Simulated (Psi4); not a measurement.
**C4H4O (furan) at SVWN5/def2-SVP**

Aim: the vertical ionisation energy of C4H4O (furan) at SVWN5/def2-SVP, from 2 runs. The job is set up through a Python script.

The results are computed with Psi4 1.11.

2 further runs of the same task are left out: 2 set aside as unsound or not needed.

**What was measured.**

From NIST CCCBDB, for the gas: dipole moment 0.66 D.

How close the calculation comes is told below.

## Step 1: The structure to begin with

The species is C4H4O (9 atoms), meant as a singlet with charge 0. As SMILES, `c1ccoc1`. The shape is that of a PBE0-D4/def2-TZVP optimisation.

Bond lengths: C1–C2 1.427 Å, C2–C3 1.353 Å, C3–O4 1.351 Å, C1–C5 1.353 Å, O4–C5 1.351 Å, C1–H6 1.078 Å, C2–H7 1.078 Å, C3–H8 1.077 Å, C5–H9 1.077 Å. Some angles: C1–C2–C3 106.0°, C2–C1–C5 106.0°, C2–C3–O4 110.5°, C3–O4–C5 107.0°, C1–C5–O4 110.5°, C1–C2–H7 127.6°, C3–C2–H7 126.5°, C2–C1–H6 127.6°, C5–C1–H6 126.5°, C2–C3–H8 133.4°.

## Step 2: Energy and gradient at SVWN5/def2-SVP

The input, c4h4o.py:

```python
import psi4

psi4.set_memory(1600000000)
psi4.set_num_threads(1)
psi4.core.set_output_file('psi4.out', False)

molecule = psi4.geometry("""
0 1
C      0.281100     0.977400    -0.084000
C      0.817600    -0.248800    -0.579600
C     -0.000500    -1.224800    -0.122600
O     -1.001000    -0.697400     0.616400
C     -0.817300     0.641100     0.630900
H      0.663600     1.973100    -0.240900
H      1.694300    -0.382300    -1.192800
H     -0.006600    -2.296600    -0.230700
H     -1.542600     1.212000     1.186300
symmetry c1
no_reorient
no_com
""")

options = {'basis': 'def2-SVP', 'puream': True, 'e_convergence': 1e-09, 'd_convergence': 1e-08, 'scf_type': 'pk', 'dft_radial_points': 99, 'dft_spherical_points': 590}
psi4.set_options(options)

energy_value, wavefunction = psi4.gradient("scf", dft_functional={"name": "SVWN5", "x_functionals": {"LDA_X": {}}, "c_functionals": {"LDA_C_VWN": {}}}, return_wfn=True)
psi4.oeprop(wavefunction, "WIBERG_LOWDIN_INDICES", "QUADRUPOLE", "DIPOLE", title="SCF")
print('gradient / Eh bohr^-1')
print(energy_value.np.round(6))
print(f'energy = {wavefunction.energy():.10f} Eh')
```

On the command line:

```sh
$ python c4h4o.py
```

psi4.out:

```text
[...]
  Running in c1 symmetry.
[...]
  Nuclear repulsion =  161.791643893696119
[...]
  Multiplicity = 1
[...]
  Nalpha       = 18
  Nbeta        = 18
[...]
    Number of basis functions: 90
[...]
   @RKS iter   1:  -227.48977147165087    3.22305e-01   9.34310e-03 DIIS/ADIIS
[...]
   @RKS iter  12:  -227.90660849310495   -2.10321e-12   2.42662e-09 DIIS
[...]
    Orbital Energies [Eh]
    ---------------------
    Doubly Occupied:
       1A    -18.675748     2A     -9.829442     3A     -9.829420
       4A     -9.784249     5A     -9.784058     6A     -1.016161
       7A     -0.716533     8A     -0.672246     9A     -0.543111
      10A     -0.504495    11A     -0.488742    12A     -0.412934
      13A     -0.398134    14A     -0.362815    15A     -0.355532
      16A     -0.325974    17A     -0.255000    18A     -0.211152
[...]
  @RKS Final Energy:  -227.90660849310495
   => Energetics <=
    Nuclear Repulsion Energy =            161.7916438936961185
    One-Electron Energy =                -630.7316759365788812
    Two-Electron Energy =                 270.7836147405790825
    DFT Exchange-Correlation Energy =     -29.7501911908012886
    Empirical Dispersion Energy =           0.0000000000000000
    VV10 Nonlocal Energy =                  0.0000000000000000
    Total Energy =                       -227.9066084931049545
[...]
  -Total Gradient:
     Atom            X                  Y                   Z
    ------   -----------------  -----------------  -----------------
       1       -0.005129317549     0.009273572074     0.004559628555
       2        0.003389858830    -0.010422563535    -0.003473530929
       3        0.010505938794    -0.005675780136    -0.007753350113
       4       -0.003697202761    -0.002604406115     0.002290637671
       5        0.001830781570     0.014183743344     0.000159536187
       6       -0.005322537825    -0.013043988607     0.002275040114
       7       -0.011629995639     0.001413611069     0.008091759151
       8        0.000110898332     0.014664935465     0.001463335981
       9        0.009939009100    -0.007790889038    -0.007611431497
[...]
 Multipole Moments:
 ------------------------------------------------------------------------------------
     Multipole            Electronic (a.u.)      Nuclear  (a.u.)        Total (a.u.)
 ------------------------------------------------------------------------------------
 L = 1.  Multiply by 2.5417464519 to convert [e a0] to [Debye]
 Dipole X            :         10.5623475          -10.4197609            0.1425866
 Dipole Y            :          8.0413335           -7.9436527            0.0976807
 Dipole Z            :         -6.7415309            6.6542926           -0.0872382
 Magnitude           :                                                    0.1936052
 L = 2.  Multiply by 1.3450342976 to convert [e a0^2] to [Debye ang]
 Quadrupole XX       :       -100.5699713           79.2757924          -21.2941789
 Quadrupole XY       :         -6.7787682            5.9984662           -0.7803020
[...]
```

On the terminal:

```text
gradient / Eh bohr^-1
[[-0.005129  0.009274  0.00456 ]
 [ 0.00339  -0.010423 -0.003474]
 [ 0.010506 -0.005676 -0.007753]
 [-0.003697 -0.002604  0.002291]
 [ 0.001831  0.014184  0.00016 ]
 [-0.005323 -0.013044  0.002275]
 [-0.01163   0.001414  0.008092]
 [ 0.000111  0.014665  0.001463]
 [ 0.009939 -0.007791 -0.007611]]
energy = -227.9066084931 Eh
```

It took 15 s on 1 thread of Intel Xeon Platinum 8488C (Sapphire Rapids), shared host; peak memory 0.64 GiB.

## Step 3: The doublet cation, same level

The input, job.py:

```python
import psi4

psi4.set_memory(1600000000)
psi4.set_num_threads(1)
psi4.core.set_output_file('psi4.out', False)

m = psi4.geometry("""
1 2
C      0.281100     0.977400    -0.084000
C      0.817600    -0.248800    -0.579600
C     -0.000500    -1.224800    -0.122600
O     -1.001000    -0.697400     0.616400
C     -0.817300     0.641100     0.630900
H      0.663600     1.973100    -0.240900
H      1.694300    -0.382300    -1.192800
H     -0.006600    -2.296600    -0.230700
H     -1.542600     1.212000     1.186300
symmetry c1
""")

psi4.set_options({
    'basis': 'def2-SVP',
    'reference': 'uks',
    'puream': True,
    'e_convergence': 1e-09,
    'd_convergence': 1e-08,
    'scf_type': 'pk',
    'dft_radial_points': 99,
    'dft_spherical_points': 590,
    'maxiter': 100,
})

E = psi4.gradient('scf', dft_functional={"name": "SVWN5", "x_functionals": {"LDA_X": {}}, "c_functionals": {"LDA_C_VWN": {}}})
print('gradient / Eh bohr^-1')
print(E.np.round(6))
```

On the command line:

```sh
$ python job.py
```

psi4.out, shortened:

```text
[...]
  Running in c1 symmetry.
[...]
  Nuclear repulsion =  161.791643893696119
[...]
  Multiplicity = 2
[...]
  Nalpha       = 18
  Nbeta        = 17
[...]
    Number of basis functions: 90
[...]
   @UKS iter   1:  -227.33823785586458    4.73839e-01   6.98090e-03 DIIS/ADIIS
[...]
   @UKS iter  15:  -227.56720023231730   -5.11591e-13   3.27699e-09 DIIS
[...]
   @S^2 Observed:                7.528989484E-01
[...]
  @UKS Final Energy:  -227.56720023231730
   => Energetics <=
    Nuclear Repulsion Energy =            161.7916438936961185
    One-Electron Energy =                -621.1666895921853211
    Two-Electron Energy =                 261.2405238579871707
    DFT Exchange-Correlation Energy =     -29.4326783918152621
    Empirical Dispersion Energy =           0.0000000000000000
    VV10 Nonlocal Energy =                  0.0000000000000000
    Total Energy =                       -227.5672002323173047
[...]
 Multipole Moments:
 ------------------------------------------------------------------------------------
     Multipole            Electronic (a.u.)      Nuclear  (a.u.)        Total (a.u.)
 ------------------------------------------------------------------------------------
 L = 1.  Multiply by 2.5417464519 to convert [e a0] to [Debye]
 Dipole X            :         -1.0290250            1.4060030            0.3769779
 Dipole Y            :         -0.7046804            0.9627536            0.2580733
 Dipole Z            :          0.6293060           -0.8599652           -0.2306592
 Magnitude           :                                                    0.5117791
[...]
  -Total Gradient:
     Atom            X                  Y                   Z
    ------   -----------------  -----------------  -----------------
       1       -0.047928619090     0.021880846094     0.035108380827
       2       -0.011174096771    -0.062324944809     0.001054898108
       3        0.039139705749     0.006912981381    -0.026005452224
       4        0.001737265981     0.001156644103    -0.001036394374
       5        0.025712626019     0.037533229198    -0.013702912505
       6       -0.006816903561    -0.015271533293     0.003055638063
       7       -0.013931388240     0.001042751829     0.009630435995
       8        0.000044910937     0.019568031104     0.002015818111
       9        0.013214000886    -0.010499721137    -0.010118828857
[...]
```

Standard output:

```text
gradient / Eh bohr^-1
[[-4.7929e-02  2.1881e-02  3.5108e-02]
 [-1.1174e-02 -6.2325e-02  1.0550e-03]
 [ 3.9140e-02  6.9130e-03 -2.6005e-02]
 [ 1.7370e-03  1.1570e-03 -1.0360e-03]
 [ 2.5713e-02  3.7533e-02 -1.3703e-02]
 [-6.8170e-03 -1.5272e-02  3.0560e-03]
 [-1.3931e-02  1.0430e-03  9.6300e-03]
 [ 4.5000e-05  1.9568e-02  2.0160e-03]
 [ 1.3214e-02 -1.0500e-02 -1.0119e-02]]
```

Wall time 25 s (1 thread of Intel Xeon Platinum 8488C (Sapphire Rapids), shared host); peak memory 0.64 GiB.

## Step 4: Outcome

Level: SVWN5/def2-SVP.

| quantity | value |
| --- | --- |
| singlet C4H4O: total energy | -227.90661 Eh |
| singlet C4H4O: dipole moment | 0.49 D |
| singlet C4H4O: HOMO energy | -5.75 eV |
| singlet C4H4O: LUMO energy | -0.67 eV |
| singlet C4H4O: HOMO–LUMO gap | 5.07 eV |
| singlet C4H4O: largest force on an atom | 0.758 eV/Å |
| doublet cation: total energy | -227.56720 Eh |
| doublet cation: HOMO energy (highest over α and β) | -13.62 eV |
| doublet cation: LUMO energy (lowest over α and β) | -12.74 eV |
| doublet cation: ⟨S²⟩ | 0.753 |
| doublet cation: largest force on an atom | 3.256 eV/Å |
| vertical ionisation energy (to the doublet cation) | 9.236 eV |

What this shows: Removing an electron at fixed nuclei costs 9.24 eV (213 kcal/mol). The largest force (singlet C4H4O) is 0.76 eV/Å: the shape isn't a stationary point for this species at this level. −ε(HOMO) before ionisation, 5.75 eV, is 3.49 eV below this ionisation energy. At SVWN5/def2-SVP: The measured dipole moment is 0.66 D (NIST CCCBDB); the computed value is 0.17 D (25 %) too low.
